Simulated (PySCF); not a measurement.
**N₂O: NMR shifts and spin-spin couplings**

What NMR shifts and spin-spin couplings should N₂O (`N#[N+][O-]`) show?

Computed with PySCF 2.14.0, with density-fitted response routines of our own, on a single molecule in the gas phase. Atoms count from 0, in the outputs and in this text.

### Step 1. The starting structure

3 atoms, charge 0, multiplicity 1; geometry from: GFN2-xTB.

Bonds of the start (Å): N0–N1 1.11, N1–O2 1.15.

### Step 2. Shielding tensors: PBE0/pcSseg-1

The job: settings as JSON, then the geometry in Å.

```
{"job": {"kind": "nmr", "xc": "PBE0", "basis": "pcSseg-1"}, "charge": 0, "multiplicity": 1}
N     -1.116797     0.102658    -0.005793
N     -0.011094     0.102616    -0.004196
O      1.139373     0.102594    -0.002565
```

Method: GIAO PBE0/pcSseg-1 NMR shielding, non-relativistic, gas phase.

**Question.** This job is followed by: B3LYP/pcJ-1 indirect spin-spin coupling, non-relativistic, gas phase. Predict these results of the whole session: 15N shifts against NH3 (PBE0/pcSseg-1); 17O shifts against H2O (PBE0/pcSseg-1); largest coupling of the table (B3LYP/pcJ-1).

The runs gave:

| quantity | value |
| --- | --- |
| 15N shifts against NH3 (PBE0/pcSseg-1) | 256.0, 161.7 ppm |
| 17O shifts against H2O (PBE0/pcSseg-1) | 130.4 ppm |
| measured, and computed on the same scale | N1 σ 11.3, 11.7; N0 σ 99.5, 106.0; O2 σ 181.0, 205.6 ppm |
| largest coupling of the table (B3LYP/pcJ-1) | 1J(N,O) N1–O2, -45.5 Hz |

In words: At PBE0/pcSseg-1: Shielding is most anisotropic at N1 (span 513 ppm, paramagnetic term -305 ppm). 2 measured 15N shieldings can be compared: mean absolute error 3.5 ppm, mean signed error +3.5 ppm. The one measured 17O shielding is missed by +24.6 ppm (computed less measured, unscaled). Vibration and temperature are missing from the calculation, so part of the miss against the measured shifts is not the functional's. In the run at B3LYP/pcJ-1, the largest coupling of the table is N1–O2, -45.5 Hz, of which the Fermi-contact term gives -36.2 Hz.

**Sources of the measured values.**

From G. L. Stoychev, PhD thesis, Univ. Bonn 2021 (Stoychev, Auer, Izsak, Neese, JCTC 2018, 14, 619), for the gas: 15N shielding of N1 11.3 ppm; 15N shielding of N0 99.5 ppm; 17O shielding of O2 181 ppm.

Wall-clock times with 3 atoms in the input: B3LYP/pcJ-1 indirect spin-spin coupling, 1.3 s; PBE0/pcSseg-1 NMR shielding, 1.5 s. They ran on one thread (processor not recorded). Each time covers all that its run computed.
